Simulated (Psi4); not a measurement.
**HF/3-21G run of C2H4O (SMILES C1CO1)**

What is the vertical ionisation energy of C2H4O at HF/3-21G? 

The calculation is run with Psi4 1.11.

1 further run of the same task is left out (set aside as unsound or not needed). Runs told in other sessions of the task aren't counted.

**What was measured.**

NIST CCCBDB quotes, for the gas: dipole moment 1.89 D.

The results are compared with them further down.

**1. The molecule**

The species is C2H4O (7 atoms), meant as a singlet with charge 0. SMILES: `C1CO1`. Geometry: relaxed at PBE0-D4/def2-TZVP.

Bond lengths: C1–C2 1.458 Å, C1–O3 1.416 Å, C2–O3 1.416 Å, C1–H4 1.087 Å, C1–H5 1.087 Å, C2–H6 1.087 Å, C2–H7 1.087 Å. Some angles: C1–C2–O3 59.0°, C2–C1–O3 59.0°, C1–O3–C2 62.0°, C1–C2–H6 119.5°, C1–C2–H7 119.5°, O3–C2–H6 115.3°, O3–C2–H7 115.3°, C2–C1–H4 119.5°, C2–C1–H5 119.5°, O3–C1–H4 115.3°.

**2. Energy and forces at HF/3-21G**

input.in reads:

```
memory 1.6 GB

molecule geom {
  0 1
  C
  C 1 1.457967
  O 2 1.415509 1 59.00454
  H 1 1.086983 3 115.33863 2 -110.54524
  H 1 1.087037 4 115.62793 3 138.79592
  H 2 1.087055 3 115.34416 1 -110.54408
  H 2 1.087032 6 115.62227 3 138.79474
  symmetry c1
}

set {
  puream        true
  e_convergence 1e-09
  d_convergence 1e-08
  scf_type      pk
}

e, wfn = gradient("hf/3-21G", return_wfn=True)
oeprop(wfn, "DIPOLE", "LOWDIN_CHARGES", "WIBERG_LOWDIN_INDICES")
```

The run is started by

```sh
$ psi4 -n 1 input.in input.out
```

input.out:

```text
[...]
  Running in c1 symmetry.
[...]
  Nuclear repulsion =   75.707401054971911
[...]
  Multiplicity = 1
[...]
  Nalpha       = 12
  Nbeta        = 12
[...]
    Number of basis functions: 35
[...]
   @RHF iter   1:  -151.96311139810328   -4.42625e-01   6.95309e-03 ADIIS/DIIS
[...]
   @RHF iter  10:  -151.99683992637671   -1.90425e-12   6.01084e-09 DIIS
[...]
    Orbital Energies [Eh]
    ---------------------
    Doubly Occupied:
       1A    -20.469834     2A    -11.232812     3A    -11.232447
       4A     -1.438405     5A     -0.931104     6A     -0.864839
       7A     -0.716789     8A     -0.654671     9A     -0.544770
      10A     -0.541522    11A     -0.447620    12A     -0.443000
[...]
  @RHF Final Energy:  -151.99683992637671
   => Energetics <=
    Nuclear Repulsion Energy =             75.7074010549719105
    One-Electron Energy =                -356.3728598625828567
    Two-Electron Energy =                 128.6686188812342380
    Total Energy =                       -151.9968399263767083
[...]
  -Total Gradient:
     Atom            X                  Y                   Z
    ------   -----------------  -----------------  -----------------
       1       -0.000034472516    -0.029410788168     0.036792201818
       2        0.000002371521    -0.029443290138    -0.036832501385
       3       -0.000009321058     0.053359811523     0.000008639822
       4       -0.009677297929     0.001362852391    -0.005258561049
       5        0.009708759004     0.001376906585    -0.005270342915
       6        0.009711593757     0.001382166493     0.005286876678
       7       -0.009701632779     0.001372341315     0.005273687030
[...]
 Multipole Moments:
 ------------------------------------------------------------------------------------
     Multipole            Electronic (a.u.)      Nuclear  (a.u.)        Total (a.u.)
 ------------------------------------------------------------------------------------
 L = 1.  Multiply by 2.5417464519 to convert [e a0] to [Debye]
 Dipole X            :         -0.0000569            0.0000445           -0.0000124
 Dipole Y            :         -1.3778556            2.4029817            1.0251261
 Dipole Z            :         -0.0000610            0.0000233           -0.0000377
 Magnitude           :                                                    1.0251261
[...]
```

Run time: 3.3 s. Hardware: 1 thread of Intel Xeon Platinum 8259CL at 2.50GHz (Skylake/Cascade Lake), shared host; peak memory 0.18 GiB.

**3. The doublet cation, same level**

calc.in reads:

```
memory 1.6 GB

molecule system {
  1 2
  C
  C 1 1.457967
  O 2 1.415509 1 59.00454
  H 1 1.086983 3 115.33863 2 -110.54524
  H 1 1.087037 4 115.62793 3 138.79592
  H 2 1.087055 3 115.34416 1 -110.54408
  H 2 1.087032 6 115.62227 3 138.79474
  symmetry c1
  no_reorient
  no_com
}

set globals {
  basis         3-21G
  reference     uhf
  puream        true
  e_convergence 1e-09
  d_convergence 1e-08
  scf_type      pk
  maxiter       100
}

E, wfn = gradient('hf', return_wfn=True)
oeprop(wfn, 'QUADRUPOLE', 'WIBERG_LOWDIN_INDICES', 'DIPOLE')
```

The run is started by

```sh
$ psi4 -n 1 calc.in calc.out
```

calc.out:

```text
[...]
  Running in c1 symmetry.
[...]
  Nuclear repulsion =   75.707401054971911
[...]
  Multiplicity = 2
[...]
  Nalpha       = 12
  Nbeta        = 11
[...]
    Number of basis functions: 35
[...]
   @UHF iter   1:  -151.57216468512377   -5.16782e-02   9.38507e-03 ADIIS/DIIS
[...]
   @UHF iter  16:  -151.66094618804019   -9.66338e-13   5.83430e-09 DIIS
[...]
   @S^2 Observed:                7.607003896E-01
[...]
    Orbital Energies [Eh]
    ---------------------
    Alpha Occupied:
       1A    -20.959299     2A    -11.531064     3A    -11.530735
       4A     -1.891473     5A     -1.276201     6A     -1.183388
       7A     -1.113849     8A     -1.004175     9A     -0.933427
      10A     -0.873347    11A     -0.829338    12A     -0.782959
    Alpha Virtual:
      13A     -0.001316    14A      0.002373    15A      0.037541
      16A      0.061508    17A      0.091754    18A      0.159215
      19A      0.204327    20A      0.600217    21A      0.653383
      22A      0.681630    23A      0.699767    24A      0.745829
      25A      0.876341    26A      0.974002    27A      1.048339
[...]
  @UHF Final Energy:  -151.66094618804019
   => Energetics <=
    Nuclear Repulsion Energy =             75.7074010549719105
    One-Electron Energy =                -348.2528005178959347
    Two-Electron Energy =                 120.8844532748838390
    Total Energy =                       -151.6609461880401852
  UHF NO Occupations:
  HONO-2 :   10  A 1.9979308
  HONO-1 :   11  A 1.9979226
  HONO-0 :   12  A 1.0000000
  LUNO+0 :   13  A 0.0020774
  LUNO+1 :   14  A 0.0020692
[...]
  -Total Gradient:
     Atom            X                  Y                   Z
    ------   -----------------  -----------------  -----------------
       1       -0.000034712261    -0.086155849558     0.039419213848
       2        0.000000830685    -0.086184758650    -0.039452476749
       3       -0.000007373586     0.125426200645     0.000002982245
       4       -0.006270333814     0.011718461747    -0.003433624150
       5        0.006301475387     0.011731358027    -0.003446315367
       6        0.006305526043     0.011735905083     0.003461661795
       7       -0.006295412453     0.011728682707     0.003448558377
[...]
 Multipole Moments:
 ------------------------------------------------------------------------------------
     Multipole            Electronic (a.u.)      Nuclear  (a.u.)        Total (a.u.)
 ------------------------------------------------------------------------------------
 L = 1.  Multiply by 2.5417464519 to convert [e a0] to [Debye]
 Dipole X            :          0.0000005            0.0000445            0.0000449
 Dipole Y            :         -1.4830388            2.4029817            0.9199428
 Dipole Z            :         -0.0000156            0.0000233            0.0000077
 Magnitude           :                                                    0.9199428
 L = 2.  Multiply by 1.3450342976 to convert [e a0^2] to [Debye ang]
 Quadrupole XX       :        -21.8405370           12.0891842           -9.7513528
 Quadrupole XY       :         -0.0004712            0.0006443            0.0001731
[...]
```

Run time: 3.6 s. Hardware: 1 thread of Intel Xeon Platinum 8259CL at 2.50GHz (Skylake/Cascade Lake), shared host; peak memory 0.18 GiB.

**4. What came out**

Level: HF/3-21G.

| quantity | value |
| --- | --- |
| singlet C2H4O: total energy | -151.99684 Eh |
| singlet C2H4O: dipole moment | 2.61 D |
| singlet C2H4O: HOMO energy | -12.05 eV |
| singlet C2H4O: LUMO energy | 7.45 eV |
| singlet C2H4O: HOMO–LUMO gap | 19.50 eV |
| singlet C2H4O: largest force on an atom | 2.744 eV/Å |
| doublet cation: total energy | -151.66095 Eh |
| doublet cation: HOMO energy (highest over α and β) | -20.96 eV |
| doublet cation: LUMO energy (lowest over α and β) | -6.39 eV |
| doublet cation: ⟨S²⟩ | 0.761 |
| doublet cation: largest force on an atom | 6.450 eV/Å |
| vertical ionisation energy (to the doublet cation) | 9.140 eV |

In words: The vertical ionisation energy comes to 9.14 eV (211 kcal/mol). The largest force (singlet C2H4O) is 2.74 eV/Å: the shape isn't a stationary point for this species at this level. The negative HOMO energy of the first species, 12.05 eV, lies 2.91 eV above that difference. At HF/3-21G: Experiment gives 1.89 D for the dipole moment (NIST CCCBDB), so the computed value is 0.72 D (38 %) too high.
